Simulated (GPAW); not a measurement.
**HCO (SMILES [CH]=O) at UWC/plane waves (scalar-relativistic datasets, plane-wave cutoff 400 eV)**

Wanted: the atomisation energy of HCO. Input form: an ASE script.

Program for the calculation: GPAW 26.7.0.

**Experimental background.**

Q: In what form was the radical studied?
A: These values are for HCO and DCO made by irradiation and held in molecular ices, so the surroundings can shift each band from its free-molecule position.

Q: Where is the C–O stretch of HCO?
A: Infrared spectra place it at $1859\ \mathrm{cm^{-1}}$ in UV-irradiated CO:H$_2$ ice at 8 K [1], $1853\ \mathrm{cm^{-1}}$ in electron-irradiated CO–ethanol ice at 5 K [3] and $1848\ \mathrm{cm^{-1}}$ in X-ray-irradiated H$_2$O:CO:NH$_3$ ice at 15 K [2]. The different ices may account for the spread of $11\ \mathrm{cm^{-1}}$.

Q: What are the other fundamentals of HCO?
A: In the CO:H$_2$ ice the bend lies at $1090\ \mathrm{cm^{-1}}$ and the C–H stretch at $2488\ \mathrm{cm^{-1}}$ [1]. The latter is some $50\ \mathrm{cm^{-1}}$ above the gas-phase fundamental. The C–H bond is weak and very anharmonic, so a harmonic calculation should overshoot this stretch by roughly a tenth.

Q: What changes on deuteration?
A: In CO:D$_2$ ice at 8 K, DCO has its bend at $852\ \mathrm{cm^{-1}}$, C–O stretch at $1798\ \mathrm{cm^{-1}}$ and C–D stretch at $1938\ \mathrm{cm^{-1}}$ [1]. In CO–ethanol-d$_6$ ice at 5 K the C–O stretch is at $1796\ \mathrm{cm^{-1}}$ [3].

Q: What is known of the visible absorption?
A: A band at $639.2\ \mathrm{nm}$, seen in VUV-irradiated pyrene–CO ice at 10 K, belongs to a bending progression of the $^2A'' \leftarrow X\,^2A'$ transition, assigned from earlier band positions [4]. Its upper level holds eight bending quanta, so the band origin lies at lower energy.

Sources

[1] "H2 chemistry in interstellar ices: the case of CO ice hydrogenation in UV irradiated CO:H2 ice mixtures" (2018, arXiv:1809.10507)
[2] "Photo-desorption of H2O:CO:NH3 circumstellar ice analogs: Gas-phase enrichment" (2018, arXiv:1810.03302)
[3] "Interstellar formation of lactaldehyde, a key intermediate in the methylglyoxal pathway" (2024, doi:10.1038/s41467-024-54562-x)
[4] "Photochemistry of the PAH pyrene in water ice: the case for ion-mediated solid-state astrochemistry" (2009, arXiv:0911.1750)

The runs below aren't set against these values.

## 1. Starting point

The species is HCO (3 atoms), meant as a doublet with charge 0. SMILES: `[CH]=O`. The coordinates come from a GFN2-xTB relaxation.

Bond lengths: C1–O2 1.180 Å, C1–H3 1.098 Å. Angles: O2–C1–H3 127.2°.

## 2. The atomisation energy at UWC/plane waves (scalar-relativistic datasets, plane-wave cutoff 400 eV)

mol.py

```python
from ase import Atoms
from ase.io.zmatrix import parse_zmatrix
from gpaw import GPAW, PW, setup_paths
from gpaw.atom.configurations import parameters
from gpaw.atom.generator import Generator

molecule = parse_zmatrix("""
C
O 1 1.180025
H 1 1.098092 2 127.1893
""")
molecule.set_cell([8.0, 8.0, 8.0])
molecule.center()
molecule.set_initial_magnetic_moments([1 / len(molecule)] * len(molecule))

for symbol in ['C', 'H', 'O']:
    Generator(symbol, xcname='WC', scalarrel=True, nofiles=True, txt=None).run(**parameters[symbol])
setup_paths.insert(0, '.')

gpaw_calc = GPAW(mode=PW(400),
                 xc='WC',
                 occupations={'name': 'fermi-dirac', 'width': 0.0, 'fixmagmom': True},
                 nbands=-10,
                 mixer={'name': 'pulay', 'beta': 0.05, 'nmaxold': 5, 'weight': 100.0},
                 convergence={'forces': 0.001},
                 maxiter=80,
                 symmetry='off',
                 txt='-')
molecule.calc = gpaw_calc

xcs = ['GGA_XC_XLYP', 'GGA_X_N12+GGA_C_N12', 'MGGA_X_R2SCAN+MGGA_C_R2SCAN', 'TPSS', 'PW91', 'BLYP', 'HCTH407', 'revTPSS', 'GGA_X_OPTX+GGA_C_LYP']
e = molecule.get_potential_energy()
e_mol = {'WC': e}
for xc in xcs:
    e_mol[xc] = e + gpaw_calc.get_xc_difference(xc)

e_atom = {}
for symbol in sorted(set(molecule.symbols)):
    atom = Atoms(symbol, cell=molecule.cell, pbc=molecule.pbc)
    atom.center()
    atom.calc = GPAW(mode=PW(400),
                     xc='WC',
                     mixer={'name': 'pulay', 'beta': 0.05, 'nmaxold': 5, 'weight': 100.0},
                     convergence={'forces': 0.001},
                     maxiter=150,
                     symmetry='off',
                     hund=True,
                     txt=f'{symbol}_atom.txt')
    e = atom.get_potential_energy()
    e_atom[symbol] = {'WC': e}
    for xc in xcs:
        e_atom[symbol][xc] = e + atom.calc.get_xc_difference(xc)

atomisation = {xc: sum(e_atom[x][xc] for x in molecule.symbols) - e_mol[xc] for xc in e_mol}
for xc, de in atomisation.items():
    print(f'{xc:32} {de:9.3f} eV')
```

Command:

```sh
$ python mol.py > mol.log
```

The program printed:

```text
__  _  _
 | _ |_)|_||  |
 |__||  | ||/\| - 26.7.0

units:  Angstrom and eV
cores:  1
OpenMP: False

Versions:
  Python: 3.12.14
  ASE:    3.29.0
  Numpy:  2.5.5
  Scipy:  1.18.1
  Libxc:  7.0.0

Input parameters:
  mode=PW(ecut=400.0),
  convergence={'forces': 0.001},
  maxiter=80,
  mixer=Pulay(name='pulay', nmaxold=5, beta=0.05, weight=100.0, sigma=0.015, g_ss=None),
  nbands=-10,
  occupations=Occupations(name='fermi-dirac', width=0.0, fixmagmom=True),
  symmetry=Symmetry(point_group=False, time_reversal=False),
  xc=XC(name='WC')

Diagonalizing LCAO Hamiltonian
Converting LCAO to pw mode
      .-------------------.
     /|                   |
    / |                   |
   /  |                   |
  /   |                   |
 *    |                   |
 |    |                   |
 |    |    H              |
 |    |      C  O         |
 |    |                   |
 |    .-------------------.
 |   /                   /
 |  /                   /
 | /                   /
 |/                   /
 *-------------------*

Atoms  # Å, Bohr magnetons
|   | symbol |        x |        y |        z |    initial magnetic moments |
|---|--------|----------|----------|----------|-----------------------------|
| 0 |      C | 3.741859 | 3.562606 | 4.000000 | ( 0.0000,  0.0000,  0.3333) |
| 1 |      O | 4.921884 | 3.562606 | 4.000000 | ( 0.0000,  0.0000,  0.3333) |
| 2 |      H | 3.078116 | 4.437394 | 4.000000 | ( 0.0000,  0.0000,  0.3333) |

Unit cell  # Å
| periodic |        x |        y |        z |  lengths |    angles |
|----------|----------|----------|----------|----------|-----------|
|       no | 8.000000 | 0.000000 | 0.000000 | 8.000000 | 90.000000 |
|       no | 0.000000 | 8.000000 | 0.000000 | 8.000000 | 90.000000 |
|       no | 0.000000 | 0.000000 | 8.000000 | 8.000000 | 90.000000 |

Number of symmetries: 1
Symmetry operations  # r_c * U_cc + t_c -> r_c
|   | kind |            matrix            |
|---|------|------------------------------|
| 0 |  E   |  1, 0, 0,  0, 1, 0,  0, 0, 1 |

BZ-sampling:
  Number of BZ points: 1
  Number of IBZ points: 1

  Monkhorst-Pack size: [1, 1, 1]
  Monkhorst-Pack shift: [0, 0, 0]

K-points  # in reciprocal-cell coordinates
|   |                                coordinates |     weight |
|---|--------------------------------------------|------------|
| 0 | (  0.00000000,   0.00000000,   0.00000000) | 1.00000000 |

Plane wave coefficients: 4658
Cutoff: 400.0 eV

Spin-components: 2 (collinear spins)
Bands:           16
Projectors:      13
Spin-degeneracy: 1
Datatype:        float64

  Storage: CPU
  Wave functions: 2_384_896 bytes (2_384_896 per core)
  Projectors: 1_863_200 bytes (1_863_200 per core)

Parallelization:
  kpt:    1
  domain: 1
  band:   1

Density:
  Valence electrons: 11.0
  Components: 2
  Grid points: [40 40 40]
  Charge: 0.0  # |e|

Potential:
  Grid points: [40 40 40]

species:
  C:
    name:    Carbon
    Z:       6.0
    valence: 4
    core:    2
    charge:  0.0  # [|e|]
    file:    C.WC
    compensation charges:
      type: gauss
      rc: 0.20  # [Å]
      lmax: 2
    cutoffs:
      filter: 1.14  # [Å]
      core: 1.14  # [Å]
    projectors
    | kind |    occ | energy [eV] | rcut [Å] |
    |------|--------|-------------|----------|
    |   2s |  2.000 |     -13.666 |    0.635 |
    |   2p |  2.000 |      -5.241 |    0.635 |
    |    s |        |      13.545 |    0.635 |
    |    p |        |      21.971 |    0.635 |
    |    d |        |       0.000 |    0.635 |

    Using partial waves for C as LCAO basis

  O:
    name:    Oxygen
    Z:       8.0
    valence: 6
    core:    2
    charge:  0.0  # [|e|]
    file:    O.WC
    compensation charges:
      type: gauss
      rc: 0.21  # [Å]
      lmax: 2
    cutoffs:
      filter: 1.17  # [Å]
      core: 0.83  # [Å]
    projectors
    | kind |    occ | energy [eV] | rcut [Å] |
    |------|--------|-------------|----------|
    |   2s |  2.000 |     -23.826 |    0.688 |
    |   2p |  4.000 |      -9.000 |    0.598 |
    |    s |        |       3.386 |    0.688 |
    |    p |        |      18.211 |    0.598 |
    |    d |        |       0.000 |    0.619 |

    Using partial waves for O as LCAO basis

  H:
    name:    Hydrogen
    Z:       1.0
    valence: 1
    core:    0
    charge:  0.0  # [|e|]
    file:    H.WC
    compensation charges:
      type: gauss
      rc: 0.15  # [Å]
      lmax: 2
    cutoffs:
      filter: 0.85  # [Å]
      core: 0.53  # [Å]
    projectors
    | kind |    occ | energy [eV] | rcut [Å] |
    |------|--------|-------------|----------|
    |   1s |  1.000 |      -6.369 |    0.476 |
    |    s |        |      20.842 |    0.476 |
    |    p |        |       0.000 |    0.476 |

    Using partial waves for H as LCAO basis

Reference energy: -3074.779819  # eV

eigensolver:
  PPCG
  Converge bands: occupied
  niter=2

density mixing:
  Pulay-Mixer
  Linear mixing parameters: 0.05
  Old densities: 5
  Fourier metric: weight=100.0, sigma=0.015

occupation numbers:
  Fixed magnetic moment: 1.000
  # Zero width

poisson solver:
  ecut: 3200.0  # eV

xc functional:
  name: WC with 2 nearest neighbor stencil

Initialization done in: 4.145 s

convergence criteria:
- Maximum change in the atomic [forces] across last 2 cycles: 0.001 eV/Ang OR
Maximum error relative to the maximum force is below inf
- Maximum [total energy] change in last 3 cyles: 0.0005 eV / valence electron
- Maximum integral of absolute [dens]ity change: 0.0001 electrons / valence electron
- Maximum integral of absolute [eigenst]ate change: 4e-08 eV^2 / valence electron
maximum number of iterations: 80

SCF iterations
|iter     |     time |      energy | eigst |  dens |force |  magmom |
|---------|----------|-------------|-------|-------|------|---------|
|iter:   1| 00:00:04 |  -16.286491 | +0.43 |       |      |  +0.9982|
|iter:   2| 00:00:06 |  -16.211724 | -1.56 | -0.65 |      |  +0.9983|
|iter:   3| 00:00:08 |  -15.790177 | -1.30 | -0.68 |      |  +0.9991|
|iter:   4| 00:00:10 |  -15.771669 | -2.59 | -1.01 |      |  +0.9991|
|iter:   5| 00:00:11 |  -15.780741 | -2.09 | -1.02 |      |  +0.9996|
|iter:   6| 00:00:13 |  -15.779520 | -2.58 | -1.32 |      |  +0.9997|
|iter:   7| 00:00:15 |  -15.785992 | -3.18 | -1.55 |      |  +0.9999|
|iter:   8| 00:00:17 |  -15.786953 | -4.29 | -2.02 |      |  +1.0000|
|iter:   9| 00:00:19 |  -15.787648c| -4.61 | -2.23 |      |  +1.0000|
|iter:  10| 00:00:21 |  -15.787671c| -6.38 | -2.56 |      |  +1.0000|
|iter:  11| 00:00:22 |  -15.787817c| -5.50 | -2.58 |      |  +1.0000|
|iter:  12| 00:00:24 |  -15.787853c| -6.40 | -2.76 |      |  +1.0000|
|iter:  13| 00:00:26 |  -15.787919c| -5.29 | -2.83 |      |  +1.0000|
|iter:  14| 00:00:28 |  -15.787920c| -7.10 | -3.27 |      |  +1.0000|
|iter:  15| 00:00:30 |  -15.787922c| -7.29 | -3.30 |      |  +1.0000|
|iter:  16| 00:00:31 |  -15.787923c| -7.68c| -3.37 |      |  +1.0000|
|iter:  17| 00:00:33 |  -15.787924c| -7.43c| -3.44 |      |  +1.0000|
|iter:  18| 00:00:35 |  -15.787925c| -7.89c| -3.60 |      |  +1.0000|
|iter:  19| 00:00:37 |  -15.787926c| -7.31 | -3.70 |      |  +1.0000|
|iter:  20| 00:00:38 |  -15.787926c| -8.18c| -3.87 |      |  +1.0000|
|iter:  21| 00:00:40 |  -15.787926c| -7.86c| -3.90 |      |  +1.0000|
|iter:  22| 00:00:42 |  -15.787926c| -8.77c| -4.17c|      |  +1.0000|
|iter:  23| 00:00:44 |  -15.787926c| -8.02c| -4.20c|-3.56c|  +1.0000|

Converged in 23 steps
SCF loop duration: 39.926 s (1.736 s/step)
Energy contributions relative to reference atoms: (reference = -3074.779819)

Energy contributions:
  Kinetic:          10.171911
  Coulomb:         -10.813956
  Zero:             -0.087208
  External:          0.000000
  Xc:              -15.058674
  Entropy:           0.000000
  Spinorbit:         0.000000
  ----------------------------
  Free energy:     -15.787926
  Extrapolated:    -15.787926

dipole moment: (-0.260817, 0.207775, 0.000003)  # |e|*Ang

Total magnetic moment: (0.000000, 0.000000, 1.000000)

Local magnetic moments
|        x |        y |        z |
|----------|----------|----------|
| 0.000000 | 0.000000 | 0.189355 |  # C    0
| 0.000000 | 0.000000 | 0.169822 |  # O    1
| 0.000000 | 0.000000 | 0.057165 |  # H    2

Fermi levels: -2.487, -3.508
Eigenvalues  # (at kpt = [0.000, 0.000, 0.000])
| band index |      eig [eV] | occ [0-1] |      eig [eV] | occ [0-1] |
|------------|---------------|-----------|---------------|-----------|
|          0 |       -27.708 |     1.000 |       -27.370 |     1.000 |
|          1 |       -15.033 |     1.000 |       -14.447 |     1.000 |
|          2 |       -11.910 |     1.000 |       -11.455 |     1.000 |
|          3 |       -10.523 |     1.000 |       -10.301 |     1.000 |
|          4 |       -10.239 |     1.000 |        -9.258 |     1.000 |
|          5 |        -4.357 |     1.000 |        -2.658 |     0.000 |
|          6 |        -2.316 |     0.000 |        -1.843 |     0.000 |
|          7 |        -0.434 |     0.000 |        -0.219 |     0.000 |
|          8 |         1.264 |     0.000 |         1.525 |     0.000 |
|          9 |         1.607 |     0.000 |         1.865 |     0.000 |
|         10 |         1.850 |     0.000 |         2.028 |     0.000 |
|         11 |         1.869 |     0.000 |         2.038 |     0.000 |
|         12 |         1.932 |     0.000 |         2.151 |     0.000 |
|        ... |               |           |               |           |
|         15 |         3.552 |     0.000 |         3.815 |     0.000 |

Gap: 0.343 eV
Transition (v -> c):
  (s=1, k=0, n=5, [0.00, 0.00, 0.00]) -> (s=0, k=0, n=6, [0.00, 0.00, 0.00])
No difference between direct/indirect transitions
vacuum-level: 0.397  # V
WC                                  13.069 eV
GGA_XC_XLYP                         12.331 eV
GGA_X_N12+GGA_C_N12                 12.321 eV
MGGA_X_R2SCAN+MGGA_C_R2SCAN         12.256 eV
TPSS                                12.252 eV
PW91                                12.757 eV
BLYP                                12.379 eV
HCTH407                             12.297 eV
revTPSS                             12.186 eV
GGA_X_OPTX+GGA_C_LYP                12.323 eV
```

It took 2.8 min on 1 thread of AMD EPYC (Zen 3), shared host; peak memory 0.43 GiB.

## 3. Outcome

Level: UWC/plane waves (scalar-relativistic datasets, plane-wave cutoff 400 eV).

| quantity | value |
| --- | --- |
| energy as printed (from the program's reference atoms) | -15.7879 eV |
| dipole moment | 1.60 D |
| HOMO energy (from the vacuum level) | -4.75 eV |
| LUMO energy (from the vacuum level) | -3.06 eV |
| atomisation energy (program's own) | 13.07 eV |
